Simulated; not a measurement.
In plane-wave PAW r²SCAN, BeBr$_{2}$ in the orthorhombic phase (Ibam; Be on 4a, Br on 8j) relaxes to a = 5.769 Å, b = 10.746 Å, c = 5.559 Å. Be has 4 nearest neighbours from 2.19 Å (tetrahedral); Br has 2 nearest neighbours from 2.19 Å (bent). Against the elements it lies at -1160 meV/atom, with no fitted shifts.

The Kohn–Sham gap is 5.96 eV (indirect).

Measured, for comparison: ΔH_f (eV/atom) -1.23 [room temperature; 298 K; as given in Amanda Wang, Ryan Kingsbury, Matthew McDermott et al., Scientific Reports (2021), doi:10.1038/s41598-021-94550-5] against -1.16. The calculation is for a static lattice.

The workflow started from a Materials Project entry (that database holds measured and hypothetical structures alike); the Crystallography Open Database files this formula in space group No. 72, but the cells were not matched. Whether it is the stable phase at ambient conditions was not checked. Symmetry was held in the r²SCAN relaxation; whether a distortion lowers the energy is not shown. A crystal of weakly bound chains computed without a dispersion correction: the cell and the soft elastic constants depend strongly on that. The references are the lowest solids computed at this level, not always the standard phases. Scalar-relativistic: spin–orbit coupling is off unless named, which matters more the heavier the elements.

Potentials: the later of the program's two PAW sets.
